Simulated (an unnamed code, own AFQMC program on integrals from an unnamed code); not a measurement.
# B₂H (doublet): AFQMC on the coupled-cluster ladder at angle B2–B1–H3 = 155.2°, 6-31G, part 2 of 3

unnamed code, Gaussian basis, and an in-house AFQMC program on its integrals; all values are calculated; 6-31G, frozen cores.

## Step 13: CCSDTQ on UHF

File in.yaml:

```yaml
crystal:
  periodic: [false, false, false]
  atoms:
    - {symbol: B, position_ang: [-0.167470, 0.000000, 0.659255]}
    - {symbol: B, position_ang: [0.159510, 0.000000, -0.827935]}
    - {symbol: H, position_ang: [0.085369, 0.000000, 1.809232]}
basis:
  gaussian: {orbitals: 6-31G}
magnetization: {spin_polarized: true, initial_magnetization: 1}
correlation: {method: ccsdtq, electrons: outside_noble_gas}
```

Run with:

```bash
> dft run in.yaml --threads 1 --pin off --events-out ev --progress --plain --max-ram 16896MiB --backend cuda --devices 0, --max-vram 18GiB
```

The log of the run:

```text
Functional definition: HF
  name "HF"
  cite "Fock, Z. Phys. 61, 126 (1930) doi:10.1007/BF01340294"
  parent pbe
  exchange = exact_x
  correlation = 0
440 factors; integrals over basis functions are off by at most 1.5e-7 eV
mean field evaluation 1: about -1351.3810 eV, gradient 6.9e0 eV
mean field evaluation 2: about -1351.3831 eV, gradient 6.9e0 eV
mean field evaluation 4: about -1352.0764 eV, gradient 8.9e-1 eV
mean field evaluation 8: about -1352.1227 eV, gradient 4.6e-1 eV
mean field evaluation 16: about -1353.5477 eV, gradient 3.2e-4 eV
mean field evaluation 32: about -1353.5477 eV, gradient 2.8e-6 eV
mean field evaluation 64: about -1352.1444 eV, gradient 1.5e-3 eV
mean field evaluation 96: about -1350.5065 eV, gradient 1.3e1 eV
mean field evaluation 128: about -1353.4940 eV, gradient 5.9e-1 eV
mean field evaluation 160: about -1352.9247 eV, gradient 6.8e-1 eV
mean field evaluation 192: about -1352.4518 eV, gradient 1.6e0 eV
mean field evaluation 224: about -1350.8821 eV, gradient 4.7e-2 eV
mean field evaluation 256: about -1350.8914 eV, gradient 2.4e-1 eV
mean field evaluation 288: about -1353.3768 eV, gradient 4.6e-2 eV
mean field evaluation 320: about -1353.4319 eV, gradient 6.7e-2 eV
mean field evaluation 352: about -1352.6684 eV, gradient 8.1e-2 eV
mean field evaluation 384: about -1352.1444 eV, gradient 1.4e-1 eV
mean field evaluation 416: about -1352.6690 eV, gradient 6.0e-3 eV
mean field evaluation 448: about -1352.0749 eV, gradient 6.0e-3 eV
mean field evaluation 480: about -1345.7301 eV, gradient 3.8e0 eV
mean field evaluation 512: about -1350.7916 eV, gradient 1.4e0 eV
mean field evaluation 544: about -1350.8907 eV, gradient 2.4e-1 eV
mean field evaluation 576: about -1350.8812 eV, gradient 2.0e-2 eV
mean field evaluation 608: about -1347.6641 eV, gradient 1.6e-1 eV
mean field evaluation 640: about -1350.6002 eV, gradient 1.3e0 eV
mean field evaluation 672: about -1352.9168 eV, gradient 7.2e-4 eV
mean field evaluation 704: about -1352.4970 eV, gradient 8.8e-3 eV
mean field evaluation 736: about -1352.6654 eV, gradient 2.2e-1 eV
mean field evaluation 768: about -1350.4255 eV, gradient 1.5e-2 eV
mean field evaluation 800: about -1349.5268 eV, gradient 1.2e1 eV
mean field evaluation 832: about -1352.9104 eV, gradient 5.1e-2 eV
mean field -1353.54766435 eV, -49.7419591974 hartree, gradient 2.9e-6 eV, S^2 1.743278; 26 other end points of the search recorded, 0 dependent functions left out
determinant -1353.54766435 eV, -49.7419591974 hartree, with singles and doubles -1356.05393928 eV, -49.8340631023 hartree
determinant -1353.43321104 eV, -49.7377531156 hartree, with singles and doubles -1356.03176414 eV, -49.8332481806 hartree
determinant -1353.37787187 eV, -49.7357194388 hartree, with singles and doubles -1356.00491246 eV, -49.8322613996 hartree
determinant -1352.91680156 eV, -49.7187754175 hartree, with singles and doubles -1355.93138529 eV, -49.8295593259 hartree
determinant -1352.88985132 eV, -49.7177850142 hartree, with singles and doubles -1355.85393758 eV, -49.8267131752 hartree
determinant -1352.81848133 eV, -49.7151622156 hartree, with singles and doubles -1355.41133865 eV, -49.8104479645 hartree
determinant -1352.66897546 eV, -49.7096679763 hartree, with singles and doubles -1355.30164725 eV, -49.8064168798 hartree
determinant -1352.49697561 eV, -49.7033470984 hartree, with singles and doubles -1355.31444706 eV, -49.8068872644 hartree
determinant -1352.16397410 eV, -49.6911095185 hartree, with singles and doubles -1355.07019027 eV, -49.7979109927 hartree
determinant -1352.14435767 eV, -49.6903886281 hartree, with singles and doubles -1355.25896534 eV, -49.8048483488 hartree
determinant -1352.07490212 eV, -49.6878361835 hartree, with singles and doubles -1354.73725364 eV, -49.7856757972 hartree
determinant -1350.65270049 eV, -49.6355712376 hartree, with singles and doubles -1353.85245600 eV, -49.7531600837 hartree
determinant -1353.54766435 eV, -49.7419591974 hartree, with singles and doubles -1356.20376285 eV, -49.8395690169 hartree
determinant -1353.43321104 eV, -49.7377531156 hartree, with singles and doubles -1356.19043207 eV, -49.8390791197 hartree
determinant -1353.37787187 eV, -49.7357194388 hartree, with singles and doubles -1356.18864150 eV, -49.8390133174 hartree
determinant -1352.91680156 eV, -49.7187754175 hartree, with singles and doubles -1356.07911973 eV, -49.8349884665 hartree
determinant -1352.88985132 eV, -49.7177850142 hartree, with singles and doubles -1356.03445127 eV, -49.8333469312 hartree
determinant -1350.42554842 eV, -49.6272235531 hartree, with singles and doubles -1353.97858605 eV, -49.7577952778 hartree
2 core orbitals not correlated: weight in the atoms' cores, before any rotation towards them, 1.000 or more for the frozen orbitals, at most 0.000 for the correlated occupied ones
reference -1353.54766435 eV, -49.7419591974 hartree; 4, 3 occupied and 14, 15 virtual orbitals, 440 factors
second order -1.69213307 eV of doubles, -0.00000000 eV of singles
cycle   1  -2.08313856 eV  change   -3.9e-1 eV  update   7.0e-2
cycle   2  -2.41200247 eV  change   -3.3e-1 eV  update   4.8e-2
cycle   3  -2.51670529 eV  change   -1.0e-1 eV  update   3.4e-2
cycle   4  -2.57571302 eV  change   -5.9e-2 eV  update   2.8e-2
cycle   5  -2.60307500 eV  change   -2.7e-2 eV  update   2.6e-2
cycle   6  -2.61704244 eV  change   -1.4e-2 eV  update   2.6e-2
cycle   7  -2.60468237 eV  change    1.2e-2 eV  update   2.6e-2
cycle   8  -2.54508159 eV  change    6.0e-2 eV  update   2.6e-2
cycle   9  -2.28731571 eV  change    2.6e-1 eV  update   2.5e-2
cycle  10  -2.28167258 eV  change    5.6e-3 eV  update   1.7e-2
cycle  11  -2.09808012 eV  change    1.8e-1 eV  update   1.5e-2
cycle  12  -2.30892587 eV  change   -2.1e-1 eV  update   1.2e-2
cycle  13  -2.20533363 eV  change    1.0e-1 eV  update   1.5e-2
cycle  14  -2.22894431 eV  change   -2.4e-2 eV  update   7.6e-3
cycle  15  -2.20216641 eV  change    2.7e-2 eV  update   9.1e-3
cycle  16  -2.18993592 eV  change    1.2e-2 eV  update   6.8e-3
cycle  17  -2.16361352 eV  change    2.6e-2 eV  update   5.8e-3
cycle  18  -2.13814819 eV  change    2.5e-2 eV  update   3.4e-3
cycle  19  -2.14644050 eV  change   -8.3e-3 eV  update   1.7e-3
cycle  20  -2.14080888 eV  change    5.6e-3 eV  update   1.7e-3
cycle  21  -2.13498823 eV  change    5.8e-3 eV  update   1.4e-3
cycle  22  -2.14056188 eV  change   -5.6e-3 eV  update   1.4e-3
cycle  23  -2.14051170 eV  change    5.0e-5 eV  update   1.2e-3
cycle  24  -2.14061320 eV  change   -1.0e-4 eV  update   1.1e-3
cycle  25  -2.14161568 eV  change   -1.0e-3 eV  update   1.1e-3
cycle  26  -2.14271082 eV  change   -1.1e-3 eV  update   1.1e-3
cycle  27  -2.14370063 eV  change   -9.9e-4 eV  update   1.0e-3
cycle  28  -2.14488440 eV  change   -1.2e-3 eV  update   9.0e-4
cycle  29  -2.14519377 eV  change   -3.1e-4 eV  update   5.1e-4
cycle  30  -2.14524497 eV  change   -5.1e-5 eV  update   3.6e-4
cycle  31  -2.14536624 eV  change   -1.2e-4 eV  update   2.5e-4
cycle  32  -2.14548264 eV  change   -1.2e-4 eV  update   1.7e-4
cycle  33  -2.14566512 eV  change   -1.8e-4 eV  update   1.3e-4
cycle  34  -2.14574014 eV  change   -7.5e-5 eV  update   8.8e-5
cycle  35  -2.14578000 eV  change   -4.0e-5 eV  update   7.0e-5
cycle  36  -2.14581321 eV  change   -3.3e-5 eV  update   5.5e-5
cycle  37  -2.14584594 eV  change   -3.3e-5 eV  update   4.6e-5
cycle  38  -2.14586641 eV  change   -2.0e-5 eV  update   4.2e-5
cycle  39  -2.14585680 eV  change    9.6e-6 eV  update   4.0e-5
cycle  40  -2.14584256 eV  change    1.4e-5 eV  update   4.0e-5
cycle  41  -2.14583896 eV  change    3.6e-6 eV  update   3.8e-5
cycle  42  -2.14584430 eV  change   -5.3e-6 eV  update   3.4e-5
cycle  43  -2.14585106 eV  change   -6.8e-6 eV  update   3.1e-5
cycle  44  -2.14586095 eV  change   -9.9e-6 eV  update   3.0e-5
cycle  45  -2.14586454 eV  change   -3.6e-6 eV  update   3.0e-5
cycle  46  -2.14585867 eV  change    5.9e-6 eV  update   3.0e-5
cycle  47  -2.14585534 eV  change    3.3e-6 eV  update   2.9e-5
cycle  48  -2.14586462 eV  change   -9.3e-6 eV  update   2.9e-5
cycle  49  -2.14584845 eV  change    1.6e-5 eV  update   2.9e-5
cycle  50  -2.14582230 eV  change    2.6e-5 eV  update   2.9e-5
cycle  51  -2.14580904 eV  change    1.3e-5 eV  update   2.9e-5
cycle  52  -2.14579765 eV  change    1.1e-5 eV  update   2.8e-5
cycle  53  -2.14578131 eV  change    1.6e-5 eV  update   2.6e-5
cycle  54  -2.14576693 eV  change    1.4e-5 eV  update   2.5e-5
cycle  55  -2.14574625 eV  change    2.1e-5 eV  update   2.3e-5
cycle  56  -2.14572611 eV  change    2.0e-5 eV  update   1.7e-5
cycle  57  -2.14569336 eV  change    3.3e-5 eV  update   1.6e-5
cycle  58  -2.14565653 eV  change    3.7e-5 eV  update   1.6e-5
cycle  59  -2.14561642 eV  change    4.0e-5 eV  update   1.6e-5
cycle  60  -2.14559237 eV  change    2.4e-5 eV  update   1.4e-5
cycle  61  -2.14558448 eV  change    7.9e-6 eV  update   1.0e-5
cycle  62  -2.14558049 eV  change    4.0e-6 eV  update   7.5e-6
cycle  63  -2.14557944 eV  change    1.1e-6 eV  update   4.9e-6
cycle  64  -2.14558231 eV  change   -2.9e-6 eV  update   4.4e-6
cycle  65  -2.14558407 eV  change   -1.8e-6 eV  update   4.3e-6
cycle  66  -2.14558660 eV  change   -2.5e-6 eV  update   3.7e-6
cycle  67  -2.14558521 eV  change    1.4e-6 eV  update   3.4e-6
cycle   1  -2.14558549 eV  update   3.0e-6
cycle   2  -2.14558455 eV  change    9.5e-7 eV  update   2.8e-6
cycle   3  -2.14558401 eV  change    5.3e-7 eV  update   2.6e-6
cycle   4  -2.14558502 eV  change   -1.0e-6 eV  update   2.6e-6
cycle   5  -2.14558884 eV  change   -3.8e-6 eV  update   2.6e-6
cycle   6  -2.14559304 eV  change   -4.2e-6 eV  update   2.4e-6
cycle   7  -2.14559601 eV  change   -3.0e-6 eV  update   2.2e-6
cycle   8  -2.14559776 eV  change   -1.7e-6 eV  update   2.0e-6
cycle   9  -2.14559961 eV  change   -1.9e-6 eV  update   1.9e-6
cycle  10  -2.14560106 eV  change   -1.4e-6 eV  update   1.8e-6
cycle  11  -2.14560088 eV  change    1.8e-7 eV  update   1.7e-6
cycle  12  -2.14559999 eV  change    8.9e-7 eV  update   1.5e-6
cycle  13  -2.14559883 eV  change    1.2e-6 eV  update   1.4e-6
cycle  14  -2.14559879 eV  change    4.8e-8 eV  update   1.2e-6
cycle  15  -2.14559978 eV  change   -9.9e-7 eV  update   1.1e-6
cycle  16  -2.14560114 eV  change   -1.4e-6 eV  update   9.2e-7
cycle  17  -2.14560167 eV  change   -5.3e-7 eV  update   8.0e-7
cycle  18  -2.14560214 eV  change   -4.7e-7 eV  update   7.6e-7
cycle  19  -2.14560244 eV  change   -3.0e-7 eV  update   7.1e-7
cycle  20  -2.14560247 eV  change   -3.5e-8 eV  update   6.9e-7
cycle  21  -2.14560251 eV  change   -3.4e-8 eV  update   6.9e-7
cycle  22  -2.14560244 eV  change    6.5e-8 eV  update   6.9e-7
cycle  23  -2.14560206 eV  change    3.8e-7 eV  update   6.9e-7
cycle  24  -2.14560142 eV  change    6.4e-7 eV  update   6.7e-7
cycle  25  -2.14560043 eV  change    9.9e-7 eV  update   6.3e-7
cycle  26  -2.14559912 eV  change    1.3e-6 eV  update   5.6e-7
cycle  27  -2.14559841 eV  change    7.0e-7 eV  update   5.2e-7
cycle  28  -2.14559786 eV  change    5.6e-7 eV  update   4.8e-7
cycle  29  -2.14559752 eV  change    3.4e-7 eV  update   4.3e-7
cycle  30  -2.14559727 eV  change    2.5e-7 eV  update   4.1e-7
cycle  31  -2.14559697 eV  change    3.0e-7 eV  update   3.6e-7
cycle  32  -2.14559684 eV  change    1.3e-7 eV  update   2.9e-7
cycle  33  -2.14559670 eV  change    1.4e-7 eV  update   2.3e-7
cycle  34  -2.14559649 eV  change    2.1e-7 eV  update   1.7e-7
cycle  35  -2.14559642 eV  change    7.6e-8 eV  update   1.2e-7
cycle  36  -2.14559639 eV  change    2.7e-8 eV  update   8.2e-8
cycle  37  -2.14559640 eV  change   -1.1e-8 eV  update   7.1e-8
cycle  38  -2.14559641 eV  change   -6.9e-9 eV  update   6.4e-8
cycle  39  -2.14559644 eV  change   -3.1e-8 eV  update   5.9e-8
cycle  40  -2.14559644 eV  change    3.9e-9 eV  update   5.8e-8
cycle  41  -2.14559638 eV  change    5.3e-8 eV  update   5.8e-8
cycle  42  -2.14559636 eV  change    2.8e-8 eV  update   5.6e-8
the amplitudes ended above the screening CCSD energy; trying again from the screening CCSD amplitudes
cycle   1  -2.65610024 eV  change   -1.7e-6 eV  update   6.6e-2
cycle   2  -2.71703845 eV  change   -6.1e-2 eV  update   3.6e-2
cycle   3  -2.70757384 eV  change    9.5e-3 eV  update   2.9e-2
cycle   4  -2.67321924 eV  change    3.4e-2 eV  update   3.0e-2
cycle   5  -2.75305152 eV  change   -8.0e-2 eV  update   3.2e-2
cycle   6  -2.84305013 eV  change   -9.0e-2 eV  update   2.9e-2
cycle   7  -2.90016355 eV  change   -5.7e-2 eV  update   2.7e-2
cycle   8  -3.12734192 eV  change   -2.3e-1 eV  update   2.6e-2
cycle   9  -3.12265036 eV  change    4.7e-3 eV  update   1.5e-2
cycle  10  -3.22839044 eV  change   -1.1e-1 eV  update   1.1e-2
cycle  11  -3.21642772 eV  change    1.2e-2 eV  update   6.3e-3
cycle  12  -3.23985056 eV  change   -2.3e-2 eV  update   4.1e-3
cycle  13  -3.27129203 eV  change   -3.1e-2 eV  update   2.4e-3
cycle  14  -3.24567363 eV  change    2.6e-2 eV  update   2.6e-3
cycle  15  -3.24808192 eV  change   -2.4e-3 eV  update   1.5e-3
cycle  16  -3.25062394 eV  change   -2.5e-3 eV  update   1.2e-3
cycle  17  -3.24984918 eV  change    7.7e-4 eV  update   8.9e-4
cycle  18  -3.24908939 eV  change    7.6e-4 eV  update   6.8e-4
cycle  19  -3.25149650 eV  change   -2.4e-3 eV  update   4.9e-4
cycle  20  -3.25211476 eV  change   -6.2e-4 eV  update   2.8e-4
cycle  21  -3.25203898 eV  change    7.6e-5 eV  update   1.3e-4
cycle  22  -3.25200453 eV  change    3.4e-5 eV  update   8.4e-5
cycle  23  -3.25207323 eV  change   -6.9e-5 eV  update   5.4e-5
cycle  24  -3.25208468 eV  change   -1.1e-5 eV  update   3.3e-5
cycle  25  -3.25208121 eV  change    3.5e-6 eV  update   1.9e-5
cycle  26  -3.25206946 eV  change    1.2e-5 eV  update   1.2e-5
cycle  27  -3.25206731 eV  change    2.1e-6 eV  update   7.1e-6
cycle  28  -3.25207008 eV  change   -2.8e-6 eV  update   5.0e-6
cycle  29  -3.25207338 eV  change   -3.3e-6 eV  update   3.7e-6
cycle  30  -3.25207512 eV  change   -1.7e-6 eV  update   2.4e-6
cycle  31  -3.25207405 eV  change    1.1e-6 eV  update   1.9e-6
cycle  32  -3.25207376 eV  change    2.9e-7 eV  update   1.7e-6
cycle  33  -3.25207188 eV  change    1.9e-6 eV  update   1.5e-6
cycle  34  -3.25207037 eV  change    1.5e-6 eV  update   1.1e-6
cycle  35  -3.25207049 eV  change   -1.3e-7 eV  update   9.9e-7
cycle  36  -3.25207121 eV  change   -7.2e-7 eV  update   9.4e-7
cycle   1  -3.25207079 eV  update   1.4e-6
cycle   2  -3.25206910 eV  change    1.7e-6 eV  update   1.1e-6
cycle   3  -3.25206705 eV  change    2.0e-6 eV  update   8.9e-7
cycle   4  -3.25206472 eV  change    2.3e-6 eV  update   7.5e-7
cycle   5  -3.25206270 eV  change    2.0e-6 eV  update   6.3e-7
cycle   6  -3.25206115 eV  change    1.5e-6 eV  update   4.6e-7
cycle   7  -3.25206036 eV  change    8.0e-7 eV  update   2.8e-7
cycle   8  -3.25206018 eV  change    1.8e-7 eV  update   1.5e-7
cycle   9  -3.25206022 eV  change   -3.9e-8 eV  update   9.8e-8
WARN: the amplitudes ended 0.511 eV above the screening CCSD of this reference; a lower solution may exist
Total energy: -1355.69326071 eV, -49.8208084091 hartree
```

Run time: 36 s. Hardware: 1 × NVIDIA H100 80GB HBM3 with 1 thread of AMD EPYC 7R13 (Zen 3), shared host; peak host memory 1.4 GiB.

From the report: ⟨S²⟩ of the determinant 1.743 (pure doublet: 0.75); correlation -2.1456 eV; T1 0.086; largest double amplitude 0.47. The determinant is far from a pure spin state, so its energy mixes those of several spin states (harmless only where they are near-degenerate, as at dissociation). The report marks this result as in doubt.

## Step 14: Phaseless AFQMC, CISD trial on UHF

It reads the integrals that the CCSD(T) run on this determinant wrote.

Run with:

```bash
> afqmc ham --method phaseless --trial cisd --walkers 4000 --populations 20 --least-time 60 --time-step 0.005 --steps-per-block 50 --equilibration-blocks 28 --max-blocks 4000 --target-error 0.00016 --factor-cut 1e-05 --start spin_pure --seed 8947 --release-times 0.24,0.51,0.99,1.62,2.4 --release-step 0.03 --release-every 3 --taylor-order 6
```

The log of the run:

```text
orbitals 18  electrons 4 3  factors 113 of 284
reference energy -49.74195845 Eh
CCSD correlation -0.09760960 Eh in 23 cycles, weight of the determinant in the CISD state 0.6881
energy of the start -49.863663 Eh
 block  time / (1/Eh)  mean weight  energy / Eh
     1     0.250  0.9997  -49.849186
     2     0.500  0.9998  -49.841064
     3     0.750  0.9998  -49.836121
     4     1.000  0.9999  -49.833185
     5     1.250  1.0000  -49.831548
     6     1.500  0.9999  -49.830269
     7     1.750  1.0000  -49.829569
     8     2.000  1.0001  -49.829016
     9     2.250  1.0000  -49.828141
    10     2.500  0.9999  -49.828046
    13     3.250  0.9998  -49.826631
    16     4.000  1.0000  -49.826763
    19     4.750  1.0002  -49.825624
    22     5.500  0.9998  -49.825336
    25     6.250  1.0000  -49.824251
    28     7.000  1.0000  -49.825622
    31     7.750  1.0001  -49.825810
    34     8.500  1.0000  -49.824931
    37     9.250  1.0000  -49.823657
    40    10.000  1.0001  -49.824104
    43    10.750  0.9997  -49.824466
    46    11.500  1.0001  -49.823636
    49    12.250  1.0000  -49.823643
    52    13.000  1.0001  -49.824137
    55    13.750  0.9998  -49.822937
    58    14.500  1.0001  -49.822879
    61    15.250  1.0001  -49.823443
    64    16.000  1.0000  -49.821755
    67    16.750  1.0001  -49.822422
    70    17.500  1.0003  -49.822777
    73    18.250  1.0003  -49.821258
    76    19.000  1.0001  -49.822077
    79    19.750  1.0000  -49.821726
    82    20.500  0.9998  -49.819165
    85    21.250  1.0000  -49.821098
    88    22.000  1.0000  -49.820907
    91    22.750  1.0000  -49.820486
    94    23.500  0.9996  -49.821916
    97    24.250  1.0001  -49.821525
   100    25.000  0.9999  -49.821663
   103    25.750  1.0001  -49.822083
   106    26.500  0.9999  -49.820839
   109    27.250  1.0002  -49.821701
   112    28.000  0.9995  -49.821406
   115    28.750  1.0000  -49.821360
   118    29.500  0.9999  -49.821398
   121    30.250  1.0000  -49.821270
   124    31.000  0.9998  -49.821955
   127    31.750  1.0001  -49.820688
   130    32.500  1.0000  -49.820074
   133    33.250  1.0004  -49.821707
   136    34.000  1.0000  -49.821175
error from the spread of 20 populations
released: time / (1/Eh)  energy / Eh  error  mean overlap
  0.24  -49.834784  0.011041  0.9982
  0.51  -49.821140  0.000482  0.9981
  0.99  -49.821190  0.000189  0.9981
  1.62  -49.821265  0.000169  0.9972
  2.40  -49.821129  0.000150  0.9946
energy -49.822251 +/- 0.000154 Eh
```

Energy -1355.7325 ± 0.0042 eV. The run doesn't count as converged. Caveats: constraint bias not in the error; halves of the run differ; large difference.

## Step 15: Free-projection AFQMC, single-determinant trial on UHF (settings varied)

It reads the integrals that the CCSD(T) run on this determinant wrote.

Run with:

```bash
> afqmc ham --method free --trial hf --walkers 50 --time-step 0.05 --max-blocks 120 --target-error 0.00064 --factor-cut 1e-05 --seed 3887 --times 0.0,0.4,0.8,1.6,2.4 --taylor-order 6
```

The log of the run:

```text
orbitals 18  electrons 4 3  factors 113 of 284
reference energy -49.74195845 Eh
CCSD correlation -0.09760960 Eh in 23 cycles, weight of the determinant in the CISD state 0.6881
repeat  energy at the last time / Eh  error
    10  -49.843862  0.003919
    20  -49.847097  0.002574
    30  -49.845773  0.001915
    40  -49.845376  0.001591
    50  -49.844789  0.001371
    60  -49.843838  0.001303
    70  -49.843618  0.001339
    80  -49.843234  0.001226
    90  -49.843463  0.001179
   100  -49.843715  0.001111
   110  -49.843422  0.001088
   120  -49.843282  0.001027
time / (1/Eh)  energy / Eh  error  mean overlap
  0.00  -49.838706  0.000784  1.0000
  0.40  -49.838985  0.000770  1.0065
  0.80  -49.839154  0.000758  1.0107
  1.60  -49.841743  0.000918  1.0227
  2.40  -49.843282  0.001027  1.0231
energy -49.843282 +/- 0.001027 Eh
```

Energy -1356.3048 ± 0.0279 eV. Caveats: remainder of the start not in the error; start is not spin pure; error above the target; large difference.

## Step 16: CCSD(T) on ROHF

in.yaml: that of step 13 with these lines changed.

```diff
@@ -8,3 +8,3 @@
   gaussian: {orbitals: 6-31G}
-magnetization: {spin_polarized: true, initial_magnetization: 1}
-correlation: {method: ccsdtq, electrons: outside_noble_gas}
+magnetization: {spin_polarized: false, initial_magnetization: 1}
+correlation: {method: ccsd_t, electrons: outside_noble_gas, hamiltonian_folder: ham}
```

Run with:

```bash
> dft run in.yaml --threads 1 --pin off --events-out ev --progress --plain --max-ram 16896MiB --backend cuda --devices 0, --max-vram 18GiB
```

The log of the run, shortened:

```text
Functional definition: HF
  name "HF"
  cite "Fock, Z. Phys. 61, 126 (1930) doi:10.1007/BF01340294"
  parent pbe
[...]
284 factors; integrals over basis functions are off by at most 2.4e-4 eV
[...]
mean field -1352.47993191 eV, -49.7027207539 hartree, gradient 8.4e-6 eV, S^2 0.750000; 19 other end points of the search recorded, 0 dependent functions left out
[...]
2 core orbitals not correlated: weight in the atoms' cores, before any rotation towards them, 1.000 or more for the frozen orbitals, at most 0.000 for the correlated occupied ones
reference -1352.47993191 eV, -49.7027207539 hartree; 4, 3 occupied and 14, 15 virtual orbitals, 284 factors
second order -2.12307259 eV of doubles, -0.02799062 eV of singles
cycle   1  -2.96850316 eV  change    6.8e-7 eV  update   3.8e-6
perturbative correction -0.09413162 eV, -0.0034592732 hartree
Total energy: -1355.54256669 eV, -49.8152705061 hartree
```

Wall time 24 s (1 × NVIDIA H100 80GB HBM3 with 1 thread of AMD EPYC 7R13 (Zen 3), shared host); peak host memory 1.4 GiB.

From the report: correlation -3.0626 eV; T1 0.039; largest double amplitude 0.17.

This run also writes the integrals to the folder ham.

[end of part 2 of 3]
